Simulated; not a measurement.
# AlH₄ (doublet): from Hartree-Fock to the top rungs at scale of all distances = 1.983, 6-31G, part 2 of 2

Gaussian basis; 6-31G, core rule «outside noble gas», up to 5 orbitals frozen. Earlier steps stand in the parts before.

### 11 CCSDTQ on UHF

in.yaml reads:

```yaml
crystal:
  periodic: [false, false, false]
  atoms:
    - {symbol: Al, position_ang: [-0.118716, 0.000291, -0.263279]}
    - {symbol: H, position_ang: [0.889816, 0.003573, 3.937785]}
    - {symbol: H, position_ang: [-0.628741, -0.017661, 3.879519]}
    - {symbol: H, position_ang: [1.454137, 2.743103, -0.374385]}
    - {symbol: H, position_ang: [1.462685, -2.736797, -0.395193]}
basis:
  gaussian: {orbitals: 6-31G}
magnetization: {spin_polarized: true, initial_magnetization: 1}
correlation: {method: ccsdtq, electrons: outside_noble_gas}
```

On the command line:

```
$ dft run in.yaml --threads 1 --pin off --events-out ev --progress --plain --max-ram 2393MiB
```

The log of the run (excerpt; [...] marks lines left out):

```text
Functional definition: HF
  name "HF"
  cite "Fock, Z. Phys. 61, 126 (1930) doi:10.1007/BF01340294"
  parent pbe
[...]
432 factors; integrals over basis functions are off by at most 8.5e-8 eV
[...]
mean field -6636.22498432 eV, -243.8767699791 hartree, gradient 8.2e-6 eV, S^2 2.143669; 35 other end points of the search recorded, 0 dependent functions left out
determinant -6636.22498432 eV, -243.8767699791 hartree, with singles and doubles -6638.22493955 eV, -243.9502669779 hartree
determinant -6636.22413221 eV, -243.8767386644 hartree, with singles and doubles -6638.22484752 eV, -243.9502635960 hartree
determinant -6636.13791948 eV, -243.8735704050 hartree, with singles and doubles -6638.02851155 eV, -243.9430483822 hartree
determinant -6636.13781488 eV, -243.8735665610 hartree, with singles and doubles -6638.02818199 eV, -243.9430362710 hartree
[...]
determinant -6635.42093957 eV, -243.8472218795 hartree, with singles and doubles -6638.10013736 eV, -243.9456805819 hartree
determinant -6635.59924685 eV, -243.8537745509 hartree, with singles and doubles -6638.29522897 eV, -243.9528500665 hartree
determinant -6635.24552071 eV, -243.8407753550 hartree, with singles and doubles -6638.15485898 eV, -243.9476915645 hartree
determinant -6635.24523596 eV, -243.8407648908 hartree, with singles and doubles -6638.15454803 eV, -243.9476801374 hartree
5 core orbitals not correlated: weight in the atoms' cores, before any rotation towards them, 1.000 or more for the frozen orbitals, at most 0.000 for the correlated occupied ones
reference -6636.22498432 eV, -243.8767699791 hartree; 4, 3 occupied and 12, 13 virtual orbitals, 432 factors
second order -0.68781376 eV of doubles, -0.00000000 eV of singles
cycle   1  -0.98060506 eV  change   -2.9e-1 eV  update   7.9e-2
[...]
cycle  38  -2.26162670 eV  change   -3.4e-7 eV  update   6.6e-7
Total energy: -6638.48661102 eV, -243.9598832272 hartree
```

Run time: 19 s. Hardware: 1 thread of Arm Neoverse V2, shared host.

From the report: ⟨S²⟩ of the determinant 2.144 (pure doublet: 0.75); correlation -2.2616 eV; T1 0.150; largest double amplitude 0.37. The determinant is far from a pure spin state, so its energy mixes those of several spin states (harmless only where they are near-degenerate, as at dissociation).

### 12 CASSCF and MRCISD+Q, 3 electrons in 3 orbitals

Edit in.yaml of step 11 so:

```diff
@@ -10,3 +10,3 @@
   gaussian: {orbitals: 6-31G}
-magnetization: {spin_polarized: true, initial_magnetization: 1}
-correlation: {method: ccsdtq, electrons: outside_noble_gas}
+magnetization: {spin_polarized: false, initial_magnetization: 1}
+correlation: {method: fic_mrcisd_q, electrons: outside_noble_gas, active_space: {window: {electrons: 3, orbitals: 3}}}
```

Launched as before.

The log of the run (excerpt; [...] marks lines left out):

```text
Functional definition: HF
  name "HF"
  cite "Fock, Z. Phys. 61, 126 (1930) doi:10.1007/BF01340294"
  parent pbe
[...]
268 factors; integrals over basis functions are off by at most 4.9e-4 eV
[...]
mean field -6634.61363545 eV, -243.8175540002 hartree, gradient 3.0e-6 eV, S^2 0.750000; 3 other end points of the search recorded, 0 dependent functions left out
reference -6634.61363545 eV, -243.8175540002 hartree; 9, 8 occupied and 12, 13 virtual orbitals, 268 factors
state -6636.15965981 eV, -243.8743693474 hartree
contracted CI cycle   1: correlation 0.00000000 eV, 0.0000000000 hartree, residual 5.97e0 eV
contracted CI cycle   2: correlation -1.78633490 eV, -0.0656465967 hartree, residual 1.93e0 eV
contracted CI cycle   3: correlation -1.98627190 eV, -0.0729941460 hartree, residual 8.82e-1 eV
contracted CI cycle   4: correlation -2.02614667 eV, -0.0744595168 hartree, residual 4.30e-1 eV
[...]
contracted CI cycle   5: correlation -2.29512298 eV, -0.0843442138 hartree, residual 5.61e-2 eV
contracted CI cycle   6: correlation -2.29521697 eV, -0.0843476681 hartree, residual 2.09e-2 eV
contracted CI cycle   7: correlation -2.29523001 eV, -0.0843481471 hartree, residual 6.49e-3 eV
contracted CI cycle   8: correlation -2.29523211 eV, -0.0843482243 hartree, residual 3.81e-3 eV
contracted CI cycle   9: correlation -2.29523268 eV, -0.0843482451 hartree, residual 1.52e-3 eV
contracted CI cycle  10: correlation -2.29523277 eV, -0.0843482485 hartree, residual 5.21e-4 eV
contracted CI cycle  11: correlation -2.29523278 eV, -0.0843482489 hartree, residual 3.56e-4 eV
contracted CI cycle  12: correlation -2.29523279 eV, -0.0843482492 hartree, residual 1.99e-4 eV
state -6635.93019097 eV, -243.8659365232 hartree; corrected -6638.56250518 eV, -243.9626722861 hartree
state -6636.15965981 eV, -243.8743693474 hartree; corrected -6638.63881291 eV, -243.9654765433 hartree
[...]
Total energy: -6638.63881291 eV, -243.9654765433 hartree
```

Wall time 0.42 s (1 thread of Arm Neoverse V2, shared host).

From the report: 9 determinants; active occupations 1.80, 1.00, 0.20.

### 13 CASSCF and NEVPT2, 3 electrons in 3 orbitals

Edit in.yaml of step 12 so:

```diff
@@ -11,2 +11,2 @@
 magnetization: {spin_polarized: false, initial_magnetization: 1}
-correlation: {method: fic_mrcisd_q, electrons: outside_noble_gas, active_space: {window: {electrons: 3, orbitals: 3}}}
+correlation: {method: sc_nevpt2, electrons: outside_noble_gas, active_space: {window: {electrons: 3, orbitals: 3}}}
```

The command is unchanged.

The log of the run (excerpt; [...] marks lines left out):

```text
Functional definition: HF
  name "HF"
  cite "Fock, Z. Phys. 61, 126 (1930) doi:10.1007/BF01340294"
  parent pbe
[...]
268 factors; integrals over basis functions are off by at most 4.9e-4 eV
[...]
mean field -6634.61363545 eV, -243.8175540002 hartree, gradient 3.0e-6 eV, S^2 0.750000; 3 other end points of the search recorded, 0 dependent functions left out
reference -6634.61363545 eV, -243.8175540002 hartree; 9, 8 occupied and 12, 13 virtual orbitals, 268 factors
state -6636.15965981 eV, -243.8743693474 hartree
state -6636.15965981 eV, -243.8743693474 hartree; corrected -6637.34756612 eV, -243.9180240990 hartree
state -6635.93019097 eV, -243.8659365232 hartree
state -6635.93019097 eV, -243.8659365232 hartree; corrected -6637.25966285 eV, -243.9147937135 hartree
state -6636.15965981 eV, -243.8743693474 hartree; corrected -6637.34756612 eV, -243.9180240990 hartree
[...]
Total energy: -6637.34756612 eV, -243.9180240990 hartree
```

Run time: 0.27 s. Hardware: 1 thread of Arm Neoverse V2, shared host.

From the report: 9 determinants; active occupations 1.80, 1.00, 0.20.

### 14 CASSCF and MRCISD+Q, 7 electrons in 8 orbitals

Edit in.yaml of step 13 so:

```diff
@@ -11,2 +11,2 @@
 magnetization: {spin_polarized: false, initial_magnetization: 1}
-correlation: {method: sc_nevpt2, electrons: outside_noble_gas, active_space: {window: {electrons: 3, orbitals: 3}}}
+correlation: {method: fic_mrcisd_q, electrons: outside_noble_gas, active_space: {window: {electrons: 7, orbitals: 8}, shells: [{species: Al, l: s, shell: 3}, {species: Al, l: p, shell: 3}, {species: H, l: s, shell: 1}]}}
```

The command is unchanged.

The log of the run (excerpt; [...] marks lines left out):

```text
Functional definition: HF
  name "HF"
  cite "Fock, Z. Phys. 61, 126 (1930) doi:10.1007/BF01340294"
  parent pbe
[...]
432 factors; integrals over basis functions are off by at most 8.5e-8 eV
[...]
mean field -6634.61361377 eV, -243.8175532034 hartree, gradient 1.0e-6 eV, S^2 0.750000; 3 other end points of the search recorded, 0 dependent functions left out
reference -6634.61361377 eV, -243.8175532034 hartree; 9, 8 occupied and 12, 13 virtual orbitals, 432 factors
state -6638.18591712 eV, -243.9488329302 hartree
contracted CI cycle   1: correlation 0.00000000 eV, 0.0000000000 hartree, residual 2.85e0 eV
contracted CI cycle   2: correlation -0.26825476 eV, -0.0098581804 hartree, residual 8.63e-1 eV
contracted CI cycle   3: correlation -0.28763400 eV, -0.0105703544 hartree, residual 2.39e-1 eV
contracted CI cycle   4: correlation -0.28892063 eV, -0.0106176371 hartree, residual 6.64e-2 eV
contracted CI cycle   5: correlation -0.28901911 eV, -0.0106212566 hartree, residual 1.56e-2 eV
contracted CI cycle   6: correlation -0.28902512 eV, -0.0106214772 hartree, residual 3.26e-3 eV
contracted CI cycle   7: correlation -0.28902542 eV, -0.0106214883 hartree, residual 8.67e-4 eV
state -6638.18591712 eV, -243.9488329302 hartree; corrected -6638.47894673 eV, -243.9596015698 hartree
Total energy: -6638.47894673 eV, -243.9596015698 hartree
Checks for a lower state left out: starts, orbital_swaps
```

Wall time 2.8 s (1 thread of Arm Neoverse V2, shared host); peak memory 0.26 GiB.

From the report: 3,920 determinants; active occupations 1.92, 1.80, 1.60, 1.01, 0.32, 0.20, 0.11, 0.04.

### 15 CASSCF and NEVPT2, 7 electrons in 8 orbitals

Edit in.yaml of step 14 so:

```diff
@@ -11,2 +11,2 @@
 magnetization: {spin_polarized: false, initial_magnetization: 1}
-correlation: {method: fic_mrcisd_q, electrons: outside_noble_gas, active_space: {window: {electrons: 7, orbitals: 8}, shells: [{species: Al, l: s, shell: 3}, {species: Al, l: p, shell: 3}, {species: H, l: s, shell: 1}]}}
+correlation: {method: sc_nevpt2, electrons: outside_noble_gas, active_space: {window: {electrons: 7, orbitals: 8}, shells: [{species: Al, l: s, shell: 3}, {species: Al, l: p, shell: 3}, {species: H, l: s, shell: 1}]}}
```

The command is unchanged.

The log of the run:

```text
Functional definition: HF
  name "HF"
  cite "Fock, Z. Phys. 61, 126 (1930) doi:10.1007/BF01340294"
  parent pbe
  exchange = exact_x
  correlation = 0
432 factors; integrals over basis functions are off by at most 8.5e-8 eV
mean field evaluation 1: about -6632.9000 eV, gradient 6.6e0 eV
mean field evaluation 2: about -6632.8998 eV, gradient 6.6e0 eV
mean field evaluation 4: about -6633.5362 eV, gradient 4.5e-1 eV
mean field evaluation 8: about -6633.5403 eV, gradient 3.9e-2 eV
mean field evaluation 16: about -6634.6118 eV, gradient 2.6e-1 eV
mean field evaluation 32: about -6634.6131 eV, gradient 8.3e-4 eV
mean field -6634.61361377 eV, -243.8175532034 hartree, gradient 1.0e-6 eV, S^2 0.750000; 3 other end points of the search recorded, 0 dependent functions left out
reference -6634.61361377 eV, -243.8175532034 hartree; 9, 8 occupied and 12, 13 virtual orbitals, 432 factors
state -6638.18591712 eV, -243.9488329302 hartree
state -6638.18591712 eV, -243.9488329302 hartree; corrected -6638.37854650 eV, -243.9559119291 hartree
Total energy: -6638.37854650 eV, -243.9559119291 hartree
Checks for a lower state left out: starts, orbital_swaps
```

Wall time 2.1 s (1 thread of Arm Neoverse V2, shared host).

From the report: 3,920 determinants; active occupations 1.92, 1.80, 1.60, 1.01, 0.32, 0.20, 0.11, 0.04.

### 16 Full CI

Edit in.yaml of step 15 so:

```diff
@@ -11,2 +11,2 @@
 magnetization: {spin_polarized: false, initial_magnetization: 1}
-correlation: {method: sc_nevpt2, electrons: outside_noble_gas, active_space: {window: {electrons: 7, orbitals: 8}, shells: [{species: Al, l: s, shell: 3}, {species: Al, l: p, shell: 3}, {species: H, l: s, shell: 1}]}}
+correlation: {method: fci, electrons: outside_noble_gas}
```

Launched as before.

The log of the run (excerpt; [...] marks lines left out):

```text
Functional definition: HF
  name "HF"
  cite "Fock, Z. Phys. 61, 126 (1930) doi:10.1007/BF01340294"
  parent pbe
[...]
432 factors; integrals over basis functions are off by at most 8.5e-8 eV
[...]
mean field -6634.61361377 eV, -243.8175532034 hartree, gradient 1.0e-6 eV, S^2 0.750000; 3 other end points of the search recorded, 0 dependent functions left out
[...]
unrestricted determinant -6636.22413221 eV, -243.8767386643 hartree, S^2 2.1432
5 core orbitals not correlated: weight in the atoms' cores, before any rotation towards them, 1.000 or more for the frozen orbitals, at most 0.000 for the correlated occupied ones
reference -6634.61361377 eV, -243.8175532034 hartree; 4, 3 occupied and 12, 13 virtual orbitals, 432 factors
state -6638.48666014 eV, -243.9598850321 hartree
Total energy: -6638.48666014 eV, -243.9598850321 hartree
```

Wall time 16 s (1 thread of Arm Neoverse V2, shared host).

From the report: 1,019,200 determinants, symmetry A.

### 17 Natural occupations

Natural occupations of the FCI state about the gap (report; correlated orbitals 1 to 10): 1.904, 1.801, 1.604, 1.016, 0.289, 0.198, 0.128, 0.041, 0.006, 0.006. The count of effectively unpaired electrons, Σ n²(2 − n)², is 2.00; a single determinant of this spin has 1.

### 18 Misses and costs

The yardstick is full CI for this spin, exact in this basis with these frozen cores. Rows without a time come out of other runs: HF, MP2 and CCSD of CCSD(T), CCSDT of CCSDT(Q), CASSCF and MRCISD of the multireference runs.

Differences are taken before rounding.

```
          method  energy from the lowest RHF (kJ/mol)  from FCI (kJ/mol)    time
             UHF                               -155.5             +218.2        
            RMP2                               -170.9             +202.8        
            UMP2                               -221.8             +151.9        
            CISD                               -309.9              +63.8  0.27 s
           RCCSD                               -358.4              +15.3        
           UCCSD                               -367.7               +6.0        
        RCCSD(T)                               -368.5               +5.2   1.1 s
        UCCSD(T)                               -371.0               +2.7     2 s
         BCCD(T)                               -367.3               +6.4   1.2 s
          RCCSDT                               -373.1               +0.6        
          UCCSDT                               -373.5               +0.2        
          CISDTQ                               -367.8               +5.9   3.2 s
       RCCSDT(Q)                               -373.7                0.0   2.7 s
       UCCSDT(Q)                               -373.6                0.0   3.5 s
         RCCSDTQ                               -373.7                0.0    30 s
         UCCSDTQ                               -373.7                0.0    19 s
     CASSCF pair                               -149.2             +224.5        
     NEVPT2 pair                               -263.8             +109.9  0.27 s
     MRCISD pair                               -345.7              +28.0        
   MRCISD+Q pair                               -388.4              -14.7  0.42 s
  CASSCF valence                               -344.7              +29.0        
  NEVPT2 valence                               -363.3              +10.4   2.1 s
  MRCISD valence                               -372.6               +1.1        
MRCISD+Q valence                               -372.9               +0.7   2.8 s
             FCI                               -373.7                  0    16 s
```

Among the levels timed on like hardware and quicker than the yardstick, those that no quicker one beats, quickest first: CISD (0.27 s, +63.8 kJ/mol); MRCISD+Q pair (0.42 s, -14.7 kJ/mol); RCCSD(T) (1.1 s, +5.2 kJ/mol); UCCSD(T) (2 s, +2.7 kJ/mol); RCCSDT(Q) (2.7 s, 0.0 kJ/mol).

Left out of the table: RHF (another determinant or state than the rows shown).

The program flags RCCSD(T), BCCD(T), RCCSDT(Q), RCCSDTQ as in doubt (see the logs), so those rows may rest on another solution; read them beside their warnings.

### 19 Results

The summary covers parts 1 to 2.

```
                         quantity                                                                                               value
         FCI below the RHF energy                                                                                          -3.8730 eV
                    RMP2 from FCI                                                                                       +202.8 kJ/mol
                    UMP2 from FCI                                                                                       +151.9 kJ/mol
                   RCCSD from FCI                                                                                        +15.3 kJ/mol
                RCCSD(T) from FCI                                                                                         +5.2 kJ/mol
                UCCSD(T) from FCI                                                                                         +2.7 kJ/mol
               RCCSDT(Q) from FCI                                                                                          0.0 kJ/mol
               UCCSDT(Q) from FCI                                                                                          0.0 kJ/mol
             NEVPT2 pair from FCI                                                                                       +109.9 kJ/mol
           MRCISD+Q pair from FCI                                                                                        -14.7 kJ/mol
          NEVPT2 valence from FCI                                                                                        +10.4 kJ/mol
levels within 1 kcal/mol (43 meV)  UCCSD(T), RCCSDT, UCCSDT, RCCSDT(Q), UCCSDT(Q), RCCSDTQ, UCCSDTQ, MRCISD valence, MRCISD+Q valence
                    T1 diagnostic                                                                                               0.100
   effectively unpaired electrons                                                                                                2.00
```

What this shows: RCCSD(T) misses by +5.2 kJ/mol, 1.4 % of the correlation energy. CCSD(T) misses by +5.2 kJ/mol on the restricted determinant and by +2.7 kJ/mol on the unrestricted one; the two need not hold the same state or core. MRCISD+Q pair falls below full CI: the +Q correction isn't variational, and the cores differ from full CI's. With 2.0 effectively unpaired electrons against 1 the state is strongly multireference. Coupled cluster on one determinant still stays close here. Of the multireference levels listed MRCISD+Q valence comes nearest in total energy (+0.7 kJ/mol), which doesn't show that its space is the better one. Coupled cluster took another determinant than the lowest Hartree-Fock one. These misses are within one basis, not against nature; the frozen cores of restricted and unrestricted runs differ, which can shift their rows.

RCCSDT(Q) reaches 0.0 kJ/mol from the reference in 2.7 s, where FCI took 16 s; the quickest level in the cost chart, CISD, takes 0.27 s and misses by 63.8 kJ/mol.
